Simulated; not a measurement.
bcc K, treated with PBEsol (plane waves, PAW).

Numerical settings: plane-wave cutoff 520 eV, 16×16×16 k mesh, Fermi–Dirac smearing 0.05 eV, scalar-relativistic PAW data made under PBE.

Computed points:

```
V (Å³/atom)  E − E_lowest (meV/atom)  P (GPa)
-----------  -----------------------  -------
66.655                          3.27    0.259
68.073                          1.41    0.164
69.492                          0.34    0.078
70.910                          0.00    0.000
72.328                          0.32   -0.071
73.746                          1.23   -0.135
75.164                          2.70   -0.194
```

Question: Estimate the bulk modulus from the pressures at 69.492 and 72.328 Å³/atom, and compare it with a fit to all energies.

Answer: B = −V dP/dV. Between V = 69.492 and 72.328 Å³/atom, dP/dV = (-0.071 − (0.078))/(72.328 − 69.492) = -0.0525 GPa per Å³/atom; at the midpoint 70.910 Å³/atom this gives B ≈ 3.73 GPa. The third-order Birch–Murnaghan fit gives V0 = 70.913 Å³/atom, B0 = 3.7 GPa, B′ = 3.7, which lies within 1 % of that estimate.

Measured, for comparison: bulk modulus 3.8 GPa (corrected for temperature and zero-point phonon effects; as tabulated in Levämäki et al. (2014), arXiv:1402.3671); equilibrium volume per atom 70.79 Å³/atom (low-temperature or extrapolated to 0 K; zero-point anharmonic expansion removed; as tabulated in Csonka et al. (2009), arXiv:0903.4037). Computed less measured: bulk modulus -2.6 %, equilibrium volume per atom +0.2 %.

Computed values are for the static lattice.
